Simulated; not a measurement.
Ge, first-principles data

Ge:
```xyz
2
Lattice="0.0000 2.8272 2.8272 2.8272 0.0000 2.8272 2.8272 2.8272 0.0000" Properties=species:S:1:pos:R:3 pbc="T T T"
Ge     4.2408     4.2408     4.2408
Ge     2.8272     2.8272     2.8272
```

Space group Fd-3m (No. 227), diamond; conventional cell a = 5.654 Å, b = 5.654 Å, c = 5.654 Å, α = 90.00°, β = 90.00°, γ = 90.00°.

Method: DFT-r²SCAN+D4 with PAW potentials. The cell and atoms are relaxed at this level. Other levels are named where they apply.

**Cell and energy**

```yaml
volume_per_atom: 22.60 Å³
density: 5.34 g/cm³
```

**Electronic structure**

```yaml
band_gap: 0.46 eV (direct)
valence_band_maximum: at Γ
conduction_band_minimum: at Γ
electron_effective_mass: 0.021 mₑ (isotropic)
Electron effective mass with spin–orbit coupling: 0.020 mₑ (isotropic)
Hole effective mass, band 1 of 3 at the edge: 0.21 along [100], 1.6 along [110], 0.50 along [111] (mₑ)
Hole effective mass, band 2 of 3 at the edge: 0.21 along [100], 0.21 along [110], 0.50 along [111] (mₑ)
Hole effective mass, band 3 of 3 at the edge: 0.021 along [100], 0.019 along [110], 0.019 along [111] (mₑ)
Hole effective mass with spin–orbit coupling, band 1 of 2 at the edge: 0.20 along [100], 0.36 along [110], 0.50 along [111] (mₑ)
Hole effective mass with spin–orbit coupling, band 2 of 2 at the edge: 0.024 along [100], 0.023 along [110], 0.023 along [111] (mₑ)
HSE06 gap on the r²SCAN+D4 cell: 0.82 eV
Gap with spin–orbit coupling: 0.37 eV
```

**Mechanics**

```yaml
Bulk modulus (Birch–Murnaghan fit): 72.8 GPa
Pressure derivative B′: 5.0
Elastic constants (relaxed ions, GPa): C11 = 130, C12 = 45.9, C44 = 68.7
mechanical_stability: stable (all eigenvalues of C positive)
hill_bulk_and_shear_moduli: 73.8 and 56.4 GPa
Young's modulus: 135 GPa
Poisson's ratio: 0.20
debye_temperature_from_the_elastic_constants: 378 K
```

Measured values beside these (the calculation is for a static lattice, so differences also hold thermal and zero-point effects unless the basis says static lattice):

| quantity | measured | r²SCAN+D4 | basis and source |
|---|---|---|---|
| gap (eV) | 0.79 | 0.46 (0.37 with spin–orbit coupling); HSE06 0.82 | static lattice; measured zero-point renormalisation of 52 meV added back; as given in Anna Miglio, Véronique Brousseau-Couture, Emile Godbout et al., npj Computational Materials (2020), arXiv:2011.12765 |
| a (Å) | 5.644 | 5.654 | static lattice; 0 K; static lattice: zero-point anharmonic expansion removed; as given in Daniel Mejia-Rodriguez, S. B. Trickey, Physical review. B. (2018), arXiv:1807.09216 |
| B₀ (GPa) | 77.3 | 72.8 | static lattice; 0 K; low-temperature value with the zero-point effect removed; as given in arXiv:2110.11888 |
| K_Hill (GPa) | 75.8 | 73.8 | temperature not stated; as given in Cormac Toher, Corey Oses, Jose J. Plata et al., Physical Review Materials (2017), arXiv:1611.05714 |
| G_Hill (GPa) | 55.3 | 56.4 | temperature not stated; as given in Cormac Toher, Corey Oses, Jose J. Plata et al., Physical Review Materials (2017), arXiv:1611.05714 |
| C11 (GPa) | 131 | 130 | 0 K or low temperature; as given in arXiv:2110.11888 |
| C12 (GPa) | 49.0 | 45.9 | 0 K or low temperature; as given in arXiv:2110.11888 |
| C44 (GPa) | 68.0 | 68.7 | 0 K or low temperature; as given in arXiv:2110.11888 |

Symmetry was held in the r²SCAN+D4 relaxation. The volume moved by -24 % from the start of the relaxation. Scalar-relativistic: spin–orbit coupling is off unless named, which matters more the heavier the elements.

Potentials: the earlier of the program's two PAW sets. The files were generated under PBE; for other functionals the program regenerates the frozen cores, and for LDA and PBEsol the local potential too.
